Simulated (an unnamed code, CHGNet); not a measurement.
**Rock-salt MgSe, formation enthalpy**

Reference value: -1.52 eV/atom (measured, 298 K, no zero-point or thermal correction; as tabulated in Zhang et al. (2018), doi:10.1038/s41524-018-0065-z).

```csv
level (code),value (eV/atom)
CHGNet-r²SCAN,-1.472
PBE (unnamed code),-1.241
PBE-D3(BJ) (unnamed code),-1.302
r²SCAN-D4 (unnamed code),-1.493
B3LYP (VWN-RPA form) (unnamed code),(withheld)
```

**Question.** Fill in the missing entries.

**Answer.** 
- B3LYP (VWN-RPA form) (unnamed code), value (eV/atom): -1.458

Differences against the reference: CHGNet-r²SCAN +0.048 eV/atom, PBE +0.279 eV/atom, PBE-D3(BJ) +0.218 eV/atom, r²SCAN-D4 +0.027 eV/atom, B3LYP (VWN-RPA form) +0.062 eV/atom.

Once the reference is moved by up to 0.050 eV/atom (a margin picked here for doubts on the reference and the settings, and for temperature and zero-point motion) and values within 0.010 eV/atom count as equal, the nearest can be r²SCAN-D4 (+0.027 eV/atom) or CHGNet-r²SCAN (+0.048 eV/atom). Among them PBE (+0.279 eV/atom) misses by most.

The measured value isn't corrected to a static lattice, so vibrations enter the comparison.  r²SCAN-D4: a distance lies near a switch of the dispersion term, which can move the cell. Each level is taken at its own relaxed cell. The unnamed code's density-functional and Hartree–Fock values are scalar-relativistic unless marked +SOC, with PAW data made under PBE.

Machine-learned potentials (CHGNet-r²SCAN) are trained on DFT data: a solid inside that data is no test of them.

Differences are worked out from the printed values.
